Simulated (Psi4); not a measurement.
**C3H3NO (oxazole) at PBE/def2-SVP**

Aim: the energy change on altering one bond length of C3H3NO (oxazole) at PBE/def2-SVP, from 2 runs. 

Program for the calculation: Psi4 1.11.

3 further runs of the same task are left out: 1 that didn't finish, 2 set aside as unsound or not needed.

**What was measured.**

From NIST CCCBDB, for the gas: dipole moment 1.5 D.

The runs below are set against these values where they give the same quantity.

## 1. The system as given

C3H3NO has 8 atoms, charge 0, and is taken as a singlet. As SMILES, `c1cocn1`. The coordinates come from a PBE0-D4/def2-TZVP relaxation.

Bond lengths: C1–C2 1.348 Å, C2–O3 1.358 Å, O3–C4 1.344 Å, C1–N5 1.382 Å, C4–N5 1.285 Å, C1–H6 1.078 Å, C2–H7 1.076 Å, C4–H8 1.079 Å. Some angles: C1–C2–O3 107.9°, C2–C1–N5 109.0°, C2–O3–C4 104.3°, O3–C4–N5 114.7°, C1–N5–C4 104.2°, C1–C2–H7 135.2°, O3–C2–H7 117.0°, C2–C1–H6 129.0°, N5–C1–H6 122.1°, O3–C4–H8 116.9°.

## 2. Energy and gradient at PBE/def2-SVP

The input, c3h3no.inp:

```
memory 1.6 GB

molecule {
  C
  C 1 1.348382
  O 2 1.358488 1 107.85185
  C 3 1.344366 2 104.34778 1 0.01471
  N 4 1.285433 3 114.6709 2 -0.01483
  H 1 1.077897 2 128.97314 3 179.98825
  H 2 1.076073 1 135.15173 6 0.00451
  H 4 1.078849 5 128.40428 1 -179.99905
  symmetry c1
  no_reorient
  no_com
}

set globals {
  basis                def2-SVP
  puream               true
  e_convergence        1e-09
  d_convergence        1e-08
  scf_type             pk
  dft_radial_points    99
  dft_spherical_points 590
}

e, wfn = gradient("pbe", return_wfn=True)
oeprop(wfn, "MULLIKEN_CHARGES", "WIBERG_LOWDIN_INDICES", "DIPOLE")
```

Started as:

```bash
psi4 c3h3no.inp c3h3no.out -n 1
```

c3h3no.out (excerpt; [...] marks lines left out):

```text
[...]
  Running in c1 symmetry.
[...]
  Nuclear repulsion =  164.211451234742697
[...]
  Multiplicity = 1
[...]
  Nalpha       = 18
  Nbeta        = 18
[...]
    Number of basis functions: 85
[...]
   @RKS iter   1:  -245.32362483894565    2.05006e-01   8.46020e-03 ADIIS/DIIS
[...]
   @RKS iter  13:  -245.60964627632808   -7.67386e-13   1.04737e-09 DIIS
[...]
    Orbital Energies [Eh]
    ---------------------
    Doubly Occupied:
       1A    -18.842533     2A    -13.991171     3A     -9.974153
       4A     -9.952974     5A     -9.923031     6A     -1.048753
       7A     -0.839359     8A     -0.697664     9A     -0.573833
      10A     -0.539889    11A     -0.493249    12A     -0.432862
      13A     -0.415040    14A     -0.383601    15A     -0.351526
      16A     -0.292325    17A     -0.242126    18A     -0.229471
[...]
  @RKS Final Energy:  -245.60964627632808
   => Energetics <=
    Nuclear Repulsion Energy =            164.2114512347426967
    One-Electron Energy =                -657.9095176217905419
    Two-Electron Energy =                 280.6709709079958657
    DFT Exchange-Correlation Energy =     -32.5825507972760917
    Empirical Dispersion Energy =           0.0000000000000000
    VV10 Nonlocal Energy =                  0.0000000000000000
    Total Energy =                       -245.6096462763280783
[...]
  -Total Gradient:
     Atom            X                  Y                   Z
    ------   -----------------  -----------------  -----------------
       1       -0.000007863638     0.002840380704     0.013755311223
       2        0.000030111851    -0.001322765908    -0.011951977409
       3       -0.000034639066     0.001916370404    -0.016737385611
       4        0.000023184431     0.007896411210    -0.003894215784
       5       -0.000009685540    -0.004965088391     0.021548763117
       6       -0.000002388081    -0.010532553864     0.008447678128
       7        0.000001921978    -0.009056701506    -0.009478386086
       8       -0.000000619792     0.013218419961    -0.001694203178
[...]
 Multipole Moments:
 ------------------------------------------------------------------------------------
     Multipole            Electronic (a.u.)      Nuclear  (a.u.)        Total (a.u.)
 ------------------------------------------------------------------------------------
 L = 1.  Multiply by 2.5417464519 to convert [e a0] to [Debye]
 Dipole X            :          0.0001143           -0.0001703           -0.0000560
 Dipole Y            :         -0.9717941            1.2375500            0.2657559
 Dipole Z            :          0.4526145            0.0845883            0.5372028
 Magnitude           :                                                    0.5993439
[...]
  Mulliken Charges: (a.u.)
   Center  Symbol    Alpha    Beta     Spin     Total
       1     C     2.99909  2.99909  0.00000  0.00183
       2     C     2.95497  2.95497  0.00000  0.09006
       3     O     4.08002  4.08002  0.00000 -0.16003
       4     C     2.93482  2.93482  0.00000  0.13035
       5     N     3.56603  3.56603  0.00000 -0.13206
       6     H     0.49236  0.49236  0.00000  0.01529
       7     H     0.48816  0.48816  0.00000  0.02367
       8     H     0.48455  0.48455  0.00000  0.03090
   Total alpha = 18.00000, Total beta = 18.00000, Total charge =  0.00000
[...]
```

Run time: 17 s. Hardware: 1 thread of Intel Xeon 6975P-C (Granite Rapids), shared host; peak memory 0.8 GiB.

## 3. The distorted shape at the same level

The input, input.dat:

```
memory 1600 mb

molecule geom {
  0 1
  C
  C 1 1.348382
  O 2 1.358488 1 107.85185
  C 3 1.344366 2 104.34778 1 0.01471
  N 4 1.285433 3 114.6709 2 -0.01483
  H 1 1.9402 2 128.97315 3 179.98826
  H 2 1.076073 1 135.15173 5 -179.99425
  H 4 1.078849 5 128.40428 1 -179.99905
  symmetry c1
}

set puream true
set e_convergence 1e-09
set d_convergence 1e-08
set scf_type pk
set dft_radial_points 99
set dft_spherical_points 590

gradient('pbe/def2-SVP')
```

Started as:

```bash
psi4 -n 1 input.dat output.dat
```

output.dat (excerpt; [...] marks lines left out):

```text
[...]
  Running in c1 symmetry.
[...]
  Nuclear repulsion =  161.529967471651219
[...]
  Multiplicity = 1
[...]
  Nalpha       = 18
  Nbeta        = 18
[...]
    Number of basis functions: 85
[...]
   @RKS iter   1:  -245.05812037210848    2.99845e-01   9.45154e-03 DIIS/ADIIS
[...]
   @RKS iter  14:  -245.48382894893180   -1.25056e-12   1.58801e-09 DIIS
[...]
  @RKS Final Energy:  -245.48382894893180
   => Energetics <=
    Nuclear Repulsion Energy =            161.5299674716512186
    One-Electron Energy =                -652.2511077261540322
    Two-Electron Energy =                 277.6400845228858998
    DFT Exchange-Correlation Energy =     -32.4027732173148948
    Empirical Dispersion Energy =           0.0000000000000000
    VV10 Nonlocal Energy =                  0.0000000000000000
    Total Energy =                       -245.4838289489318015
[...]
 Multipole Moments:
 ------------------------------------------------------------------------------------
     Multipole            Electronic (a.u.)      Nuclear  (a.u.)        Total (a.u.)
 ------------------------------------------------------------------------------------
 L = 1.  Multiply by 2.5417464519 to convert [e a0] to [Debye]
 Dipole X            :          0.0002795           -0.0002933           -0.0000138
 Dipole Y            :         -1.8147317            1.8384710            0.0237393
 Dipole Z            :          1.0372185           -0.4015620            0.6356565
 Magnitude           :                                                    0.6360996
[...]
  -Total Gradient:
     Atom            X                  Y                   Z
    ------   -----------------  -----------------  -----------------
       1       -0.000000967063    -0.032042724632     0.065647630522
       2        0.000030635124    -0.014331594617    -0.009565620904
       3       -0.000033447676     0.003400103039    -0.015103586925
       4        0.000023396938     0.007391383978    -0.004615714583
       5       -0.000006770341    -0.027462671009     0.022667483617
       6       -0.000014021447     0.058821655189    -0.048910641283
       7        0.000001659600    -0.009001349302    -0.008881600774
       8       -0.000000490785     0.013225744931    -0.001235166179
[...]
```

It took 17 s on 1 thread of Intel Xeon 6975P-C (Granite Rapids), shared host; peak memory 0.79 GiB.

## 4. Summary of results

At PBE/def2-SVP:

| quantity | value |
| --- | --- |
| first shape: total energy | -245.60965 Eh |
| first shape: dipole moment | 1.52 D |
| first shape: HOMO energy | -6.24 eV |
| first shape: LUMO energy | -0.98 eV |
| first shape: HOMO–LUMO gap | 5.27 eV |
| first shape: largest force on an atom | 1.137 eV/Å |
| distorted shape: total energy | -245.48383 Eh |
| distorted shape: dipole moment | 1.62 D |
| distorted shape: HOMO energy | -6.43 eV |
| distorted shape: LUMO energy | -3.12 eV |
| distorted shape: HOMO–LUMO gap | 3.31 eV |
| distorted shape: largest force on an atom | 3.934 eV/Å |
| energy change with the C1–H6 bond stretched from 1.078 to 1.940 Å | 3.424 eV |

One bond (distorted shape) is far stretched, which a spin-restricted single reference describes badly; a broken-symmetry solution may lie lower. With the C1–H6 bond stretched from 1.078 to 1.940 Å the energy rises by 3.42 eV (79 kcal/mol). The first shape isn't relaxed at this level, so the change isn't measured from a minimum. A restricted reference can't describe the breaking bond well at this length. The largest force (first shape) is 1.14 eV/Å: the shape isn't a stationary point for this species at this level. The measured dipole moment is 1.50 D (NIST CCCBDB); the computed value is 0.02 D (1.6 %) too high.
